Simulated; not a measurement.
# AlH6NSi: a spread of methods and bases, part 2 of 2

Gaussian basis; the settings change from run to run. The steps go on from the part before.

### Step 7. PBEsol/def2-TZVPP

This run has a grid of angular degree 23, D4 dispersion.

The input, in.yaml:

```yaml
crystal:
  periodic: [false, false, false]
  atoms:
    - {symbol: N, position_ang: [-1.169423, 0.834019, -0.846348]}
    - {symbol: Si, position_ang: [0.462896, 0.552438, -0.344926]}
    - {symbol: Al, position_ang: [0.509841, -1.296728, 1.273021]}
    - {symbol: H, position_ang: [-1.780023, 0.047707, -0.997267]}
    - {symbol: H, position_ang: [-1.378865, 1.575809, -1.496099]}
    - {symbol: H, position_ang: [0.974254, 1.818040, 0.259847]}
    - {symbol: H, position_ang: [1.423528, 0.262217, -1.464199]}
    - {symbol: H, position_ang: [1.779868, -1.555758, 2.194307]}
    - {symbol: H, position_ang: [-0.733678, -2.284044, 1.404563]}
basis:
  gaussian: {orbitals: def2-TZVPP, final_grid: {core_spheres: 8, valence_spheres: 7, degree: 23}}
hamiltonian: {xc: {name: PBEsol}, dispersion: d4}
output: {forces: true}
```

Command:

```
> dft run in.yaml --threads 2 --pin off --events-out ev --progress --plain --max-ram 4352MiB
```

Output, shortened:

```text
Functional definition: PBEsol
  name "PBEsol"
  cite "Perdew et al., Phys. Rev. Lett. 100, 136406 (2008) doi:10.1103/PhysRevLett.100.136406"
  cite "Perdew, Burke & Ernzerhof, Phys. Rev. Lett. 77, 3865 (1996) doi:10.1103/PhysRevLett.77.3865"
  parent pbesol
[...]
1066 factors; their error is unknown
[...]
mean field -16019.08468236 eV, -588.6905039510 hartree, gradient 2.5e-5 eV, S^2 0.000000; 0 other end points of the search recorded, 0 dependent functions left out
[...]
reference -16019.08474009 eV, -588.6905060727 hartree; 20, 20 occupied and 179, 179 virtual orbitals, 1066 factors
Total energy: -16019.13673984 eV, -588.6924170283 hartree
Atom 0 at    -1.169423     0.834019    -0.846348 Å, force     0.197214     0.050834     0.312282 eV/Å
Atom 1 at     0.462896     0.552438    -0.344926 Å, force    -0.065047    -0.172690     0.102050 eV/Å
Atom 2 at     0.509841    -1.296728     1.273021 Å, force    -0.000478     0.139744    -0.117054 eV/Å
Atom 3 at    -1.780023     0.047707    -0.997267 Å, force    -0.270569    -0.354661    -0.057989 eV/Å
Atom 4 at    -1.378865     1.575809    -1.496099 Å, force    -0.098416     0.335864    -0.288699 eV/Å
Atom 5 at     0.974254     1.818040     0.259847 Å, force     0.073968     0.165550     0.085597 eV/Å
Atom 6 at     1.423528     0.262217    -1.464199 Å, force     0.160265    -0.045325    -0.135311 eV/Å
Atom 7 at     1.779868    -1.555758     2.194307 Å, force     0.119121    -0.026628     0.084823 eV/Å
Atom 8 at    -0.733678    -2.284044     1.404563 Å, force    -0.116058    -0.092687     0.014303 eV/Å
Dipole moment:    -0.189568     0.002866    -0.198089 e Å
```

Wall time 1.9 s (2 threads of AMD EPYC 7B13, shared host).

Largest force 0.454 eV/Å, dipole 1.32 D.

### Step 8. r2SCANh/ANO-RCC-VTZP

Options: a point charge of -1.00 e beside it, D3(BJ) dispersion.

in.yaml, as its differences from that of step 7:

```diff
@@ -13,4 +13,4 @@
 basis:
-  gaussian: {orbitals: def2-TZVPP, final_grid: {core_spheres: 8, valence_spheres: 7, degree: 23}}
-hamiltonian: {xc: {name: PBEsol}, dispersion: d4}
+  gaussian: {orbitals: ANO-RCC-VTZP, point_charges: [{charge: -1.00, position_ang: [4.319, 0.959, -0.323]}]}
+hamiltonian: {xc: {name: r2SCANh}, dispersion: d3bj}
 output: {forces: true}
```

Launched as before.

Output, shortened:

```text
Warning: the engine holds no damping parameters fitted to this dispersion correction and functional, so the run takes those fitted to r2scanh beside the three-body term, which d3bj leaves out (hamiltonian.dispersion, under Limitations)
Functional definition: r2SCANh
  name "r2SCANh"
  cite "Bursch, Neugebauer, Ehlert & Grimme, J. Chem. Phys. 156, 134105 (2022) doi:10.1063/5.0086040"
  cite "Furness, Kaplan, Ning, Perdew & Sun, J. Phys. Chem. Lett. 11, 8208 (2020) doi:10.1021/acs.jpclett.0c02405"
  cite "Furness, Kaplan, Ning, Perdew & Sun, J. Phys. Chem. Lett. 11, 9248 (2020) doi:10.1021/acs.jpclett.0c03077"
  parent r2scan
[...]
1295 factors; their error is unknown
[...]
mean field -16090.44588703 eV, -591.3129798522 hartree, gradient 7.6e-5 eV, S^2 0.000000; 0 other end points of the search recorded, 0 dependent functions left out
[...]
reference -16090.44590715 eV, -591.3129805918 hartree; 20, 20 occupied and 162, 162 virtual orbitals, 1295 factors
Total energy: -16090.49394353 eV, -591.3147458963 hartree
Relativity: scalar
Atom 0 at    -1.169423     0.834019    -0.846348 Å, force    -0.638362     0.069180    -0.098982 eV/Å
Atom 1 at     0.462896     0.552438    -0.344926 Å, force     1.029696     0.054468     0.077042 eV/Å
Atom 2 at     0.509841    -1.296728     1.273021 Å, force     0.346456     0.289780    -0.172549 eV/Å
Atom 3 at    -1.780023     0.047707    -0.997267 Å, force     0.051171     0.101192    -0.043134 eV/Å
Atom 4 at    -1.378865     1.575809    -1.496099 Å, force     0.026740    -0.104984     0.013303 eV/Å
Atom 5 at     0.974254     1.818040     0.259847 Å, force    -0.162655    -0.102851    -0.009076 eV/Å
Atom 6 at     1.423528     0.262217    -1.464199 Å, force    -0.224853    -0.031703     0.108340 eV/Å
Atom 7 at     1.779868    -1.555758     2.194307 Å, force    -0.176858    -0.097316     0.058993 eV/Å
Atom 8 at    -0.733678    -2.284044     1.404563 Å, force    -0.082591    -0.120466     0.056423 eV/Å
Dipole moment:     0.246206     0.138322    -0.275151 e Å
```

Wall time 9.5 s (2 threads of AMD EPYC 7B13, shared host); peak memory 0.54 GiB.

Largest force 1.034 eV/Å, dipole 1.89 D.

### Step 9. wPBEh/def2-SVPD

Set apart from the defaults: unrestricted orbitals, density fitting with cc-pVTZ-jkfit, a point charge of 1.00 e beside it, high accuracy.

in.yaml, as its differences from that of step 8:

```diff
@@ -13,4 +13,6 @@
 basis:
-  gaussian: {orbitals: ANO-RCC-VTZP, point_charges: [{charge: -1.00, position_ang: [4.319, 0.959, -0.323]}]}
-hamiltonian: {xc: {name: r2SCANh}, dispersion: d3bj}
+  gaussian: {orbitals: def2-SVPD, fitting: {mean_field: cc-pVTZ-jkfit}, point_charges: [{charge: 1.00, position_ang: [6.716, -0.474, -0.814]}]}
+magnetization: {spin_polarized: true, initial_magnetization: 0}
+hamiltonian: {xc: {name: wPBEh}}
+accuracy: high
 output: {forces: true}
```

Launched as before.

Output, shortened:

```text
Functional definition: wPBEh
  name "wPBEh"
  cite "Heyd, Scuseria & Ernzerhof, J. Chem. Phys. 118, 8207 (2003) doi:10.1063/1.1564060"
  cite "Krukau, Vydrov, Izmaylov & Scuseria, J. Chem. Phys. 125, 224106 (2006) doi:10.1063/1.2404663"
  cite "Heyd & Scuseria, J. Chem. Phys. 120, 7274 (2004) doi:10.1063/1.1668634"
  cite "Ernzerhof & Perdew, J. Chem. Phys. 109, 3313 (1998) doi:10.1063/1.476928"
  cite "Perdew, Burke & Ernzerhof, Phys. Rev. Lett. 77, 3865 (1996) doi:10.1103/PhysRevLett.77.3865"
  parent pbe
[...]
501 factors; integrals over basis functions are off by at most 1.4e-1 eV
501 factors; integrals over basis functions are off by at most 2.1e-8 eV
[...]
mean field -16049.38353444 eV, -589.8039662277 hartree, gradient 4.8e-8 eV, S^2 0.000000; 0 other end points of the search recorded, 0 dependent functions left out
[...]
reference -16049.38353973 eV, -589.8039664222 hartree; 20, 20 occupied and 96, 96 virtual orbitals, 501 factors
Total energy: -16049.38353973 eV, -589.8039664222 hartree
Atom 0 at    -1.169423     0.834019    -0.846348 Å, force    -0.012727    -0.008456    -0.049891 eV/Å
Atom 1 at     0.462896     0.552438    -0.344926 Å, force     0.075078    -0.083714     0.249856 eV/Å
Atom 2 at     0.509841    -1.296728     1.273021 Å, force    -0.234808    -0.054067     0.058747 eV/Å
Atom 3 at    -1.780023     0.047707    -0.997267 Å, force    -0.199515    -0.147284    -0.009153 eV/Å
Atom 4 at    -1.378865     1.575809    -1.496099 Å, force    -0.105628     0.183918    -0.102123 eV/Å
Atom 5 at     0.974254     1.818040     0.259847 Å, force     0.106910     0.106597     0.036356 eV/Å
Atom 6 at     1.423528     0.262217    -1.464199 Å, force     0.200552    -0.026996    -0.167656 eV/Å
Atom 7 at     1.779868    -1.555758     2.194307 Å, force     0.150712    -0.000995    -0.017024 eV/Å
Atom 8 at    -0.733678    -2.284044     1.404563 Å, force     0.050240     0.020439    -0.009393 eV/Å
Dipole moment:    -0.380280    -0.003408    -0.152821 e Å
```

Wall time 6.5 s (2 threads of AMD EPYC 7B13, shared host); peak memory 0.39 GiB.

Largest force 0.274 eV/Å, dipole 1.97 D, ⟨S²⟩ 0.000.

### Step 10. wB97M-V/def2-TZVPP

Options: coordinates scaled by 0.96, the search for lower states set to light.

The input, in.yaml:

```yaml
crystal:
  periodic: [false, false, false]
  atoms:
    - {symbol: N, position_ang: [-1.122646, 0.800658, -0.812494]}
    - {symbol: Si, position_ang: [0.444381, 0.530341, -0.331129]}
    - {symbol: Al, position_ang: [0.489447, -1.244859, 1.222100]}
    - {symbol: H, position_ang: [-1.708822, 0.045798, -0.957376]}
    - {symbol: H, position_ang: [-1.323710, 1.512777, -1.436255]}
    - {symbol: H, position_ang: [0.935284, 1.745318, 0.249453]}
    - {symbol: H, position_ang: [1.366587, 0.251728, -1.405631]}
    - {symbol: H, position_ang: [1.708674, -1.493527, 2.106535]}
    - {symbol: H, position_ang: [-0.704331, -2.192682, 1.348381]}
basis:
  gaussian: {orbitals: def2-TZVPP}
hamiltonian: {xc: {name: wB97M-V}}
scf: {lower_state_search: light}
output: {forces: true}
```

Launched as before.

Output, shortened:

```text
Functional definition: wB97M-V
  name "wB97M-V"
  cite "Mardirossian & Head-Gordon, J. Chem. Phys. 144, 214110 (2016) doi:10.1063/1.4952647"
  cite "Becke, J. Chem. Phys. 107, 8554 (1997) doi:10.1063/1.475007"
  cite "Vydrov & Van Voorhis, J. Chem. Phys. 133, 244103 (2010) doi:10.1063/1.3521275"
  # Of w^i u^j: cxij and so on, Table III.
[...]
  gx(w, u) = 1 - cx + cx01*u + cx10*w
  gss(w, u) = css00 + css04*u^4 + css10*w + css20*w^2 + css43*w^4*u^3
  gos(w, u) = cos00 + cos10*w + (cos20 + cos21*u)*w^2 + (cos60 + cos61*u)*w^6
[...]
      + integral(e_c_pw_mod_opposite_spin*gos(b97_w_opposite, b97_u_opposite)) + vv10(b, c)
1072 factors; their error is unknown
271 factors; integrals over basis functions are off by at most 1.4e-5 eV
[...]
Total energy: -16061.01964821 eV, -590.2315855218 hartree
Atom 0 at    -1.122646     0.800658    -0.812494 Å, force    -0.416635     0.366697     0.708477 eV/Å
Atom 1 at     0.444381     0.530341    -0.331129 Å, force     1.157706    -0.362256     0.513139 eV/Å
Atom 2 at     0.489447    -1.244859     1.222100 Å, force     0.048659    -0.024674     0.051310 eV/Å
Atom 3 at    -1.708822     0.045798    -0.957376 Å, force    -1.361228    -1.567690    -0.248658 eV/Å
Atom 4 at    -1.323710     1.512777    -1.436255 Å, force    -0.524875     1.553655    -1.268712 eV/Å
Atom 5 at     0.935284     1.745318     0.249453 Å, force     0.416554     0.880985     0.446047 eV/Å
Atom 6 at     1.366587     0.251728    -1.405631 Å, force     0.673213    -0.196517    -0.749329 eV/Å
Atom 7 at     1.708674    -1.493527     2.106535 Å, force     0.636645    -0.149348     0.477171 eV/Å
Atom 8 at    -0.704331    -2.192682     1.348381 Å, force    -0.630040    -0.500850     0.070554 eV/Å
Dipole moment:    -0.206659     0.006840    -0.212887 e Å
```

Run time: 9.5 s. Hardware: 2 threads of AMD EPYC 7B13, shared host; peak memory 0.56 GiB.

Largest force 2.091 eV/Å, dipole 1.43 D.

### Step 11. The runs in one table

| level | charge | multiplicity | geometry | functions | energy (eV) | time |
| --- | --- | --- | --- | --- | --- | --- |
| wB97M-V/cc-pVTZ-DK | 0 | 1 | shaken | 182 | -16088.057 | 7 s |
| PBE0-DH/def2-TZVPP | 0 | 1 | relaxed | 199 | -16053.941 | 3.8 s |
| B2PLYP/def2-TZVPD | 0 | 1 | relaxed | 177 | -16055.439 | 10 s |
| CAM-B3LYP/aug-cc-pVTZ | 1 | 2 | relaxed | 284 | -16053.771 | 24 s |
| HSE06/aug-cc-pVTZ | 0 | 1 | relaxed | 284 | -16054.824 | 8 s |
| PBEsol/def2-TZVPP | 0 | 1 | relaxed | 199 | -16019.137 | 1.9 s |
| r2SCANh/ANO-RCC-VTZP | 0 | 1 | relaxed, point charge | 182 | -16090.494 | 9.5 s |
| wPBEh/def2-SVPD | 0 | 1 | relaxed, point charge | 116 | -16049.384 | 6.5 s |
| wB97M-V/def2-TZVPP | 0 | 1 | scaled | 199 | -16061.020 | 9.5 s |

### Step 12. Summary of results

The summary covers parts 1 to 2.

| quantity | value |
| --- | --- |
| runs | 9 |
| quickest | PBEsol/def2-TZVPP, 1.9 s |
| slowest | CAM-B3LYP/aug-cc-pVTZ, 24 s |
| spread of total energies, same state and geometry | 36.3 eV |
| dipole, same state and geometry | 1.17 to 1.32 D |

CAM-B3LYP/aug-cc-pVTZ took 12 times as long as PBEsol/def2-TZVPP. The jobs differ in tasks and options as well as level. Total energies at one charge and spin differ by 36 eV between levels, so only differences within one level mean anything. At the PBE0-D4/def2-TZVP geometry and in the same state, runs without warnings or point charges leave forces up to 0.45 eV/Å (PBEsol/def2-TZVPP), against 2.1 eV/Å where the atoms were moved. At that geometry and state the dipole changes by 12 % between the lowest and highest value.
